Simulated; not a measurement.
# AlO (doublet): one geometry, many settings at distance Al1–O2 = 1.277 Å

Aim: run AlO (doublet) at one geometry under a spread of methods and options, and see what each costs and gives.

Computed with an electronic-structure code, Gaussian basis. Level: the settings change from run to run.

33 further runs of the same task are left out: 13 for a known fault of the program, 15 that didn't finish, 5 set aside as unsound or not needed.

### 1 The system

The geometry derives from a PBE0/def2-TZVP stationary point (not a proven minimum). One bond is set to the value named and the two fragments are kept rigid.

2 atoms, charge 0, spin multiplicity 2.

Atoms are counted from 1 here; the program's logs count them from 0.

Bond lengths: Al1–O2 1.277 Å.

### 2 NEVPT2(1,4)/6-31G

in.yaml reads:

```yaml
crystal:
  periodic: [false, false, false]
  atoms:
    - {symbol: Al, position_ang: [0.000000, 0.000000, 0.000000]}
    - {symbol: O, position_ang: [0.000000, 0.000000, 1.277000]}
basis:
  gaussian: {orbitals: 6-31G}
magnetization: {spin_polarized: false, initial_magnetization: 1}
correlation: {method: sc_nevpt2, electrons: outside_noble_gas, active_space: {window: {electrons: 1, orbitals: 4}}}
accuracy: high
```

Run with:

```
dft run in.yaml --threads 1 --pin off --events-out ev --progress --plain --max-ram 2393MiB
```

What it wrote:

```text
Functional definition: HF
  name "HF"
  cite "Fock, Z. Phys. 61, 126 (1930) doi:10.1007/BF01340294"
  parent pbe
  exchange = exact_x
  correlation = 0
415 factors; integrals over basis functions are off by at most 3.6e-9 eV
mean field evaluation 1: about -8604.7686 eV, gradient 5.3e1 eV
mean field evaluation 2: about -8604.8456 eV, gradient 5.3e1 eV
mean field evaluation 4: about -8611.1329 eV, gradient 1.1e1 eV
mean field evaluation 8: about -8611.5483 eV, gradient 1.4e0 eV
mean field evaluation 16: about -8611.5698 eV, gradient 5.8e-9 eV
mean field evaluation 32: about -8611.3882 eV, gradient 2.8e-8 eV
mean field evaluation 64: about -8610.0054 eV, gradient 1.2e-3 eV
mean field evaluation 96: about -8611.3882 eV, gradient 9.8e-8 eV
mean field -8611.56977590 eV, -316.4693521327 hartree, gradient 1.2e-8 eV, S^2 0.750000; 7 other end points of the search recorded, 0 dependent functions left out
reference -8611.56977590 eV, -316.4693521327 hartree; 11, 10 occupied and 11, 12 virtual orbitals, 415 factors
state -8611.56977590 eV, -316.4693521327 hartree
state -8611.56977590 eV, -316.4693521327 hartree; corrected -8615.93336410 eV, -316.6297110412 hartree
state -8611.38815143 eV, -316.4626775567 hartree
state -8611.38815143 eV, -316.4626775567 hartree; corrected -8614.79424713 eV, -316.5878492647 hartree
state -8611.56977590 eV, -316.4693521327 hartree; corrected -8615.93336410 eV, -316.6297110412 hartree
WARN: 3 active orbitals are nearly empty or full. The corrections depend on them more than the energy does, and are more stable in an active space without them
Total energy: -8615.93336410 eV, -316.6297110412 hartree
```

It took 1.8 s on 1 thread of Arm Neoverse V1, shared host.

From the report: 2 determinants; active occupations 1.00, 0.00, 0.00, 0.00. The report marks this result as in doubt.

### 3 CCSD/6-31G

in.yaml reads:

```yaml
crystal:
  periodic: [false, false, false]
  atoms:
    - {symbol: Al, position_ang: [0.000000, 0.000000, 0.000000]}
    - {symbol: O, position_ang: [0.000000, 0.000000, 1.277000]}
basis:
  gaussian: {orbitals: 6-31G, point_charges: [{charge: -0.50, position_ang: [2.786, 0.592, 0.605]}]}
magnetization: {spin_polarized: true, initial_magnetization: 1}
hamiltonian: {xc: {name: PBE}}
correlation: {method: ccsd, electrons: all}
accuracy: high
```

The command is unchanged.

What it wrote, cut to the lines that bear on the results:

```text
Functional definition: PBE
  name "PBE"
  cite "Perdew, Burke & Ernzerhof, Phys. Rev. Lett. 77, 3865 (1996) doi:10.1103/PhysRevLett.77.3865"
  parent pbe
[...]
415 factors; integrals over basis functions are off by at most 3.6e-9 eV
[...]
mean field -8630.07039590 eV, -317.1492373777 hartree, gradient 1.2e-8 eV, S^2 0.751969; 0 other end points of the search recorded, 0 dependent functions left out
reference -8611.24944456 eV, -316.4575801729 hartree; 11, 10 occupied and 11, 12 virtual orbitals, 415 factors
second order -5.24322946 eV of doubles, -0.47663383 eV of singles
cycle   1  -4.44642170 eV  change     1.2e0 eV  update   1.7e-1
[...]
cycle  27  -4.96296584 eV  change   -1.7e-9 eV  update  9.6e-10
WARN: these amplitudes may be one of several solutions (largest doubles amplitude 0.06, level shift 0.31 eV)
Total energy: -8616.21241039 eV, -316.6399658034 hartree
```

Run time: 2.1 s. Hardware: 1 thread of Arm Neoverse V1, shared host.

From the report: ⟨S²⟩ of the determinant 0.752 (pure doublet: 0.75); correlation -4.9630 eV; T1 0.011; largest double amplitude 0.06. The orbitals are Kohn-Sham ones, so correlation energy and T1 don't compare with those on Hartree-Fock orbitals. The report flags that the cluster equations may have other roots.

### 4 BCCD(T) on UHF/6-31G

in.yaml reads:

```yaml
crystal:
  periodic: [false, false, false]
  atoms:
    - {symbol: Al, position_ang: [0.000000, 0.000000, 0.000000]}
    - {symbol: O, position_ang: [0.000000, 0.000000, 1.277000]}
basis:
  gaussian: {orbitals: 6-31G}
magnetization: {spin_polarized: true, initial_magnetization: 1}
correlation: {method: bccd_t, electrons: valence, diis_vectors: 2}
```

Launched as before.

What it wrote, cut to the lines that bear on the results:

```text
Functional definition: HF
  name "HF"
  cite "Fock, Z. Phys. 61, 126 (1930) doi:10.1007/BF01340294"
  parent pbe
[...]
218 factors; integrals over basis functions are off by at most 1.1e-4 eV
[...]
mean field -8611.62988718 eV, -316.4715611816 hartree, gradient 4.3e-6 eV, S^2 0.767600; 9 other end points of the search recorded, 0 dependent functions left out
determinant -8611.62988718 eV, -316.4715611816 hartree, with singles and doubles -8615.98223092 eV, -316.6315068637 hartree
determinant -8611.52828524 eV, -316.4678273791 hartree, with singles and doubles -8616.02108828 eV, -316.6329348455 hartree
determinant -8611.50521829 eV, -316.4669796844 hartree, with singles and doubles -8616.01346084 eV, -316.6326545424 hartree
determinant -8610.02322602 eV, -316.4125174728 hartree, with singles and doubles -8613.32623257 eV, -316.5339007246 hartree
determinant -8608.34968206 eV, -316.3510158667 hartree, with singles and doubles -8611.26034790 eV, -316.4579808633 hartree
determinant -8611.62988718 eV, -316.4715611816 hartree, with singles and doubles -8615.99603703 eV, -316.6320142290 hartree
determinant -8611.52828524 eV, -316.4678273791 hartree, with singles and doubles -8616.04378488 eV, -316.6337689302 hartree
determinant -8611.50521829 eV, -316.4669796844 hartree, with singles and doubles -8616.01561617 eV, -316.6327337491 hartree
6 core orbitals not correlated: weight in the atoms' cores, before any rotation towards them, 0.998 or more for the frozen orbitals, at most 0.001 for the correlated occupied ones
reference -8611.62988718 eV, -316.4715611816 hartree; 5, 4 occupied and 11, 12 virtual orbitals, 218 factors
second order -4.38881661 eV of doubles, -0.00000000 eV of singles
cycle   1  -4.25785102 eV  change    1.1e-1 eV  update   5.2e-2
[...]
cycle  24  -4.30021715 eV  change    1.4e-6 eV  update   4.2e-6
perturbative correction -0.26892982 eV, -0.0098829886 hartree
Total energy: -8616.19903415 eV, -316.6394742357 hartree
```

Run time: 1.3 s. Hardware: 1 thread of Arm Neoverse V1, shared host.

From the report: ⟨S²⟩ of the determinant 0.768 (pure doublet: 0.75); correlation -4.5691 eV; largest double amplitude 0.06.

### 5 BCCD(T) on UHF/6-31G

Changes to in.yaml since step 4:

```diff
@@ -8,2 +8,3 @@
 magnetization: {spin_polarized: true, initial_magnetization: 1}
-correlation: {method: bccd_t, electrons: valence, diis_vectors: 2}
+correlation: {method: bccd_t, electrons: valence, diis_vectors: 12}
+output: {forces: true}
```

Same command.

What it wrote, cut to the lines that bear on the results:

```text
Functional definition: HF
  name "HF"
  cite "Fock, Z. Phys. 61, 126 (1930) doi:10.1007/BF01340294"
  parent pbe
[...]
218 factors; integrals over basis functions are off by at most 1.1e-4 eV
[...]
mean field -8611.62988718 eV, -316.4715611816 hartree, gradient 4.3e-6 eV, S^2 0.767600; 9 other end points of the search recorded, 0 dependent functions left out
determinant -8611.62988718 eV, -316.4715611816 hartree, with singles and doubles -8615.98223092 eV, -316.6315068637 hartree
determinant -8611.52828524 eV, -316.4678273791 hartree, with singles and doubles -8616.02108828 eV, -316.6329348455 hartree
determinant -8611.50521829 eV, -316.4669796844 hartree, with singles and doubles -8616.01346084 eV, -316.6326545424 hartree
determinant -8610.02322602 eV, -316.4125174728 hartree, with singles and doubles -8613.32623257 eV, -316.5339007246 hartree
[...]
determinant -8611.50521829 eV, -316.4669796844 hartree, with singles and doubles -8616.01561617 eV, -316.6327337491 hartree
6 core orbitals not correlated: weight in the atoms' cores, before any rotation towards them, 0.998 or more for the frozen orbitals, at most 0.001 for the correlated occupied ones
reference -8611.62988718 eV, -316.4715611816 hartree; 5, 4 occupied and 11, 12 virtual orbitals, 218 factors
second order -4.38881661 eV of doubles, -0.00000000 eV of singles
cycle   1  -4.25785102 eV  change    1.1e-1 eV  update   5.2e-2
[...]
cycle  16  -4.30021832 eV  change    4.0e-7 eV  update   3.7e-7
perturbative correction -0.26892784 eV, -0.0098829159 hartree
[...]
Total energy: -8616.19903335 eV, -316.6394742060 hartree
Atom 0 at     0.000000     0.000000     0.000000 Å, force    -0.000000     0.000000   -41.034470 eV/Å
Atom 1 at     0.000000     0.000000     1.277000 Å, force    -0.000000    -0.000000    41.034470 eV/Å
Dipole moment:     0.000000    -0.000000    -0.743742 e Å
```

Run time: 1.8 s. Hardware: 1 thread of Arm Neoverse V1, shared host.

From the report: ⟨S²⟩ of the determinant 0.768 (pure doublet: 0.75); correlation -4.5691 eV; largest double amplitude 0.06.

### 6 MRCISD+Q(1,2)/def2-SVP

in.yaml reads:

```yaml
crystal:
  periodic: [false, false, false]
  atoms:
    - {symbol: Al, position_ang: [0.000000, 0.000000, 0.000000]}
    - {symbol: O, position_ang: [0.000000, 0.000000, 1.277000]}
basis:
  gaussian: {orbitals: def2-SVP}
magnetization: {spin_polarized: false, initial_magnetization: 1}
correlation: {method: fic_mrcisd_q, electrons: outside_noble_gas, active_space: {window: {electrons: 1, orbitals: 2}, states: [{multiplicity: 2, weights: [0.5, 1]}]}}
```

The command is unchanged.

What it wrote, cut to the lines that bear on the results:

```text
Functional definition: HF
  name "HF"
  cite "Fock, Z. Phys. 61, 126 (1930) doi:10.1007/BF01340294"
  parent pbe
[...]
480 factors; integrals over basis functions are off by at most 2.0e-7 eV
[...]
mean field -8610.24468157 eV, -316.4206558143 hartree, gradient 2.5e-6 eV, S^2 0.750000; 6 other end points of the search recorded, 0 dependent functions left out
reference -8610.24468157 eV, -316.4206558143 hartree; 11, 10 occupied and 21, 22 virtual orbitals, 480 factors
state -8610.15277098 eV, -316.4172781624 hartree
state -8604.62034073 eV, -316.2139651009 hartree
contracted CI cycle   1: correlation 0.00000000 eV, 0.0000000000 hartree, residual 2.58e1 eV
contracted CI cycle   2: correlation -5.63141644 eV, -0.2069507371 hartree, residual 4.18e0 eV
contracted CI cycle   3: correlation -5.87547694 eV, -0.2159197948 hartree, residual 1.42e0 eV
[...]
contracted CI cycle   6: correlation -6.30411305 eV, -0.2316718816 hartree, residual 1.73e-1 eV
contracted CI cycle   7: correlation -6.30471103 eV, -0.2316938570 hartree, residual 7.15e-2 eV
contracted CI cycle   8: correlation -6.30480495 eV, -0.2316973084 hartree, residual 2.23e-2 eV
contracted CI cycle   9: correlation -6.30481676 eV, -0.2316977425 hartree, residual 1.12e-2 eV
contracted CI cycle  10: correlation -6.30482095 eV, -0.2316978962 hartree, residual 7.60e-3 eV
contracted CI cycle  11: correlation -6.30482262 eV, -0.2316979577 hartree, residual 4.46e-3 eV
contracted CI cycle  12: correlation -6.30482296 eV, -0.2316979704 hartree, residual 1.41e-3 eV
contracted CI cycle  13: correlation -6.30482300 eV, -0.2316979716 hartree, residual 5.10e-4 eV
contracted CI cycle  14: correlation -6.30482300 eV, -0.2316979718 hartree, residual 1.39e-4 eV
state -8604.62034073 eV, -316.2139651009 hartree; corrected -8611.77754664 eV, -316.4769875666 hartree
Total energy: -8613.36122959 eV, -316.5351868415 hartree
```

It took 1.2 s on 1 thread of Arm Neoverse V1, shared host.

From the report: 1 determinant; active occupations (of the averaged states) 0.67, 0.33.

### 7 MRCISD+Q(relaxed)(1,6)/cc-pVDZ

in.yaml reads:

```yaml
crystal:
  periodic: [false, false, false]
  atoms:
    - {symbol: Al, position_ang: [0.000000, 0.000000, 0.000000]}
    - {symbol: O, position_ang: [0.000000, 0.000000, 1.277000]}
basis:
  gaussian: {orbitals: cc-pVDZ}
magnetization: {spin_polarized: false, initial_magnetization: 1}
correlation: {method: fic_mrcisd_q_relaxed, electrons: outside_noble_gas, active_space: {window: {electrons: 1, orbitals: 6}, states: [{multiplicity: 2, weights: [0.5, 0.5, 0.5]}]}}
```

Launched as before.

What it wrote, cut to the lines that bear on the results:

```text
Functional definition: HF
  name "HF"
  cite "Fock, Z. Phys. 61, 126 (1930) doi:10.1007/BF01340294"
  parent pbe
[...]
545 factors; integrals over basis functions are off by at most 1.2e-7 eV
[...]
mean field -8613.83142459 eV, -316.5524661889 hartree, gradient 2.0e-6 eV, S^2 0.750000; 6 other end points of the search recorded, 0 dependent functions left out
reference -8613.83142459 eV, -316.5524661889 hartree; 11, 10 occupied and 21, 22 virtual orbitals, 545 factors
state -8613.75456479 eV, -316.5496416437 hartree
state -8608.40457102 eV, -316.3530329987 hartree
state -8608.40457102 eV, -316.3530329987 hartree
contracted CI cycle   1: correlation 0.00000000 eV, 0.0000000000 hartree, residual 2.59e1 eV
contracted CI cycle   2: correlation -5.68131833 eV, -0.2087845976 hartree, residual 4.07e0 eV
contracted CI cycle   3: correlation -5.91018351 eV, -0.2171952381 hartree, residual 1.36e0 eV
[...]
contracted CI cycle   8: correlation -6.34217761 eV, -0.2330707281 hartree, residual 1.90e-2 eV
contracted CI cycle   9: correlation -6.34218419 eV, -0.2330709702 hartree, residual 6.58e-3 eV
contracted CI cycle  10: correlation -6.34218506 eV, -0.2330710020 hartree, residual 2.73e-3 eV
contracted CI cycle  11: correlation -6.34218536 eV, -0.2330710132 hartree, residual 2.10e-3 eV
contracted CI cycle  12: correlation -6.34218548 eV, -0.2330710174 hartree, residual 1.05e-3 eV
contracted CI cycle  13: correlation -6.34218550 eV, -0.2330710182 hartree, residual 3.73e-4 eV
contracted CI cycle  14: correlation -6.34218550 eV, -0.2330710183 hartree, residual 1.07e-4 eV
state -8608.40457102 eV, -316.3530329987 hartree; corrected -8615.61050526 eV, -316.6178461979 hartree
state -8608.40457102 eV, -316.3530329987 hartree; corrected -8615.61050526 eV, -316.6178461979 hartree
WARN: 3 active orbitals are nearly empty or full. The corrections depend on them more than the energy does, and are more stable in an active space without them
Total energy: -8617.13494544 eV, -316.6738683410 hartree
```

It took 3.2 s on 1 thread of Arm Neoverse V1, shared host.

From the report: 3 determinants; active occupations (of the averaged states) 0.33, 0.33, 0.33, 0.00, 0.00, 0.00. The report marks this result as in doubt.

### 8 All runs side by side

Where basis and cores are those of an earlier FCI/6-31G run (-8616.2358 eV), and the state is the same kind, the miss against it is given. † marks a result that the program doubts.

```csv
level,correlated,functions,energy (eV),from FCI (meV),time
"NEVPT2(1,4)/6-31G †",outside noble gas,22,-8615.9334,302.4,1.8 s
"CCSD/6-31G (beside a point charge, on PBE orbitals) †",all,22,-8616.2124,,2.1 s
BCCD(T) on UHF/6-31G,valence,22,-8616.1990,36.7,1.3 s
BCCD(T) on UHF/6-31G,valence,22,-8616.1990,36.7,1.8 s
"MRCISD+Q(1,2)/def2-SVP (mean of several states)",outside noble gas,32,-8613.3612,,1.2 s
"MRCISD+Q(relaxed)(1,6)/cc-pVDZ (mean of several states) †",outside noble gas,32,-8617.1349,,3.2 s
```

### 9 What came out

| quantity | value |
| --- | --- |
| runs | 6 |
| quickest | MRCISD+Q(1,2)/def2-SVP (mean of several states), 1.2 s |
| slowest | MRCISD+Q(relaxed)(1,6)/cc-pVDZ (mean of several states) †, 3.2 s |

Total energies in different bases, with other cores or another treatment of relativity can't be set against each other. MRCISD+Q(relaxed)(1,6)/cc-pVDZ (mean of several states) † took 3 times as long as MRCISD+Q(1,2)/def2-SVP (mean of several states); the jobs differ in more than the method. Among the correlated runs with a miss given, it spans +37 to +302 meV.
